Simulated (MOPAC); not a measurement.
Input file for MOPAC: PM7 on ClO, 2S+1 = 2, a point of a bond scan (R = 6.319 Å).

```
PM7 1SCF PRECISE CHARGE=0 UHF MS=0.5 THREADS=1
ClO

Cl    -0.00000000 1    -0.00000000 1    -0.50551674 1
O      0.00000000 1     0.00000000 1     5.81344254 1
```

The log:

```
*******************************************************************************
 **                                                                           **
 **                              MOPAC v23.2.5                                **
 **                                                                           **
 *******************************************************************************
 ** MOPAC's Digital Object Identifier: https://doi.org/10.5281/zenodo.6511958 **
 **                                                                           **
 ** Please cite the open-source release paper for use of this MOPAC version:  **
 ** J. E. Moussa and J. J. P. Stewart (2026)                                  **
 ** MOPAC: An open-source semiempirical molecular orbital program             **
 ** J. Open Source Softw., 11(119), 8025, https://doi.org/10.21105/joss.08025 **
 *******************************************************************************

                              PM7 CALCULATION RESULTS

 *******************************************************************************
 *  PM7        - The PM7 Hamiltonian to be used
 *  UHF        - UNRESTRICTED HARTREE-FOCK CALCULATION
 *
 *
 *
 *                 CHARGE ON SYSTEM = 0
 *
 *
 *
 *  MS=        - IN MECI, MAGNETIC COMPONENT OF SPIN =  0.5
 *  PRECISE    - TIGHTER CRITERIA TO BE USED
 *  1SCF       - DO 1 SCF AND THEN STOP
 *  THREADS=1  - MULTI-THREADING NOT USED
 *  T=         - A TIME OF 172800.0 SECONDS REQUESTED
 *  DUMP=N     - RESTART FILE WRITTEN EVERY 7200.0 SECONDS REQUESTED
 *******************************************************************************
PM7 1SCF PRECISE CHARGE=0 UHF MS=0.5 THREADS=1
 ClO

   ATOM   CHEMICAL          X               Y               Z
  NUMBER   SYMBOL      (ANGSTROMS)     (ANGSTROMS)     (ANGSTROMS)

     1      Cl         -0.00000000  *  -0.00000000  *  -0.50551674  *
     2       O          0.00000000  *   0.00000000  *   5.81344254  *



          CARTESIAN COORDINATES

    NO.       ATOM           X           Y           Z

     1        Cl         -0.0000     -0.0000     -0.5055
     2         O          0.0000      0.0000      5.8134

 General Reference for PM7:
 "Optimization of Parameters for Semiempirical Methods VI: More Modifications to the
 NDDO Approximations and Re-optimization of Parameters", J. J. P. Stewart, J. Mol. Mod., 1:32, 19 (2013)
 https://link.springer.com/article/10.1007/s00894-012-1667-x

           Empirical Formula: O Cl  =     2 atoms



      MOLECULAR POINT GROUP   :   C*v


          UHF CALCULATION, NO. OF ALPHA ELECTRONS =    7
                           NO. OF BETA  ELECTRONS =    6

 -------------------------------------------------------------------------------
 PM7 1SCF PRECISE CHARGE=0 UHF MS=0.5 THREADS=1
 ClO



     1SCF WAS SPECIFIED, SO BFGS WAS NOT USED
     SCF FIELD WAS ACHIEVED


                              PM7 CALCULATION
                                                       MOPAC v23.2.5 Linux




          FINAL HEAT OF FORMATION =        110.28157 KCAL/MOL =     461.41810 KJ/MOL


          COSMO AREA              =         90.00 SQUARE ANGSTROMS
          COSMO VOLUME            =         57.42 CUBIC ANGSTROMS

          IONIZATION POTENTIAL    =         11.487664 EV
          ALPHA SOMO LUMO (EV)    =        -11.488 -1.940
          BETA  SOMO LUMO (EV)    =        -11.488 -3.835
          NO. OF ALPHA ELECTRONS  =          7
          NO. OF BETA  ELECTRONS  =          6
          MOLECULAR WEIGHT        =         51.4524         POINT GROUP:  C*v

          MOLECULAR DIMENSIONS (Angstroms)

            Atom       Atom       Distance
            O     2   Cl     1     6.31896
            O     2   Cl     1     0.00000
           Cl     1    O     2     0.00000


          SCF CALCULATIONS        =          1





   ATOM   CHEMICAL          X               Y               Z
  NUMBER   SYMBOL      (ANGSTROMS)     (ANGSTROMS)     (ANGSTROMS)

     1      Cl         -0.00000000  *  -0.00000000  *  -0.50551674  *
     2       O          0.00000000  *   0.00000000  *   5.81344254  *

                             CARTESIAN COORDINATES

   1   Cl       -0.000000000    -0.000000000    -0.505516740
   2    O        0.000000000     0.000000000     5.813442540


           Empirical Formula: O Cl  =     2 atoms



      MOLECULAR POINT GROUP   :   C*v


          ALPHA EIGENVALUES
 -27.14835 -26.83509 -13.39129 -12.32555 -11.83204 -11.83202 -11.48766  -1.93978
  67.78471  68.02268  68.02277  68.74372  68.74372


           BETA EIGENVALUES
 -26.83509 -22.15133 -13.39130 -11.61405 -11.61402 -11.48766  -3.83456  -1.93977
  68.69351  68.72119  68.72128  68.81716  68.81717


              NET ATOMIC CHARGES AND DIPOLE CONTRIBUTIONS

  ATOM NO.   TYPE          CHARGE      No. of ELECS.   s-Pop       p-Pop       d-Pop
    1         Cl          -0.000000        7.0000     1.99988     5.00000     0.00012
    2          O           0.000000        6.0000     2.00000     4.00000
 DIPOLE           X         Y         Z       TOTAL
 POINT-CHG.     0.000     0.000     0.000     0.000
 HYBRID         0.000    -0.000    -0.000     0.000
 SUM            0.000    -0.000     0.000     0.000


          ATOMIC ORBITAL ELECTRON POPULATIONS

     Atom    s        px        py        pz      x^2-y^2     xz        z^2       yz        xy
    1 Cl   1.99988   1.49995   1.50005   2.00000   0.00000   0.00000   0.00003   0.00000   0.00009
    2  O   2.00000   1.65474   1.00767   1.33759


                    (SZ)    =    0.500000
                    (S**2)  =    1.750226


          ATOMIC ORBITAL SPIN POPULATIONS

    Atom   Total    s     px     py     pz   x^2-y^2  xz     z^2    yz     xy
         Atomic
    1 Cl  1.0000  0.000  0.500  0.500  0.000 -0.000  0.000 -0.000 -0.000 -0.000
    2  O -0.0000 -0.000  0.332 -0.992  0.660

 **********************
 *                    *
 * JOB ENDED NORMALLY *
 *                    *
 **********************




 == MOPAC DONE ==
```

The run finished. Its determinant has ⟨S²⟩ = 1.75, a mixture of spin states.

Cost: about 0.05 core-seconds (a rough figure).
